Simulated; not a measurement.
Results of PBE0 (plane waves, PAW) for rock-salt ScN.

Numerical settings: plane-wave cutoff 460 eV, 10×10×10 k mesh, Fermi–Dirac smearing 0.01 eV, scalar-relativistic PAW data made under PBE.

Cell (relaxed at this level):

Space group Fm-3m (No. 225); a = 4.4886 Å, b = 4.4886 Å, c = 4.4886 Å, α = 90.00°, β = 90.00°, γ = 90.00°

```json
[
 {"atom": "Sc", "site": "4a", "symmetry": "m-3m", "x": "0.0000", "y": "0.0000", "z": "0.0000"},
 {"atom": "N", "site": "4b", "symmetry": "m-3m", "x": "0.5000", "y": "0.5000", "z": "0.5000"}
]
```
(The calculation used a cell of 2 atoms; values per cell refer to that cell.)

Q: Predict the bulk modulus B0, smallest direct gap on the k points sampled, Γ–Γ gap, band gap and pressure derivative B′ of the bulk modulus.

A: 
* **bulk modulus B0**: 217 GPa
* **smallest direct gap on the k points sampled**: 2.65 eV
* **Γ–Γ gap**: 4.46 eV
* **band gap**: 1.55 eV (on the SCF k mesh) (indirect)
* **pressure derivative B′ of the bulk modulus**: 4.1

Measured, for comparison: band gap 0.9 ± 0.1 eV (temperature not stated, not corrected to a static lattice, indirect Γ-X, our sources range from 0.90 to 1.30; as tabulated in Qteish et al. (2006), arXiv:cond-mat/0611435). Computed (rounded) less measured: band gap not scored (sources differ).

Computing time: about 16 core-minutes (a rough figure).
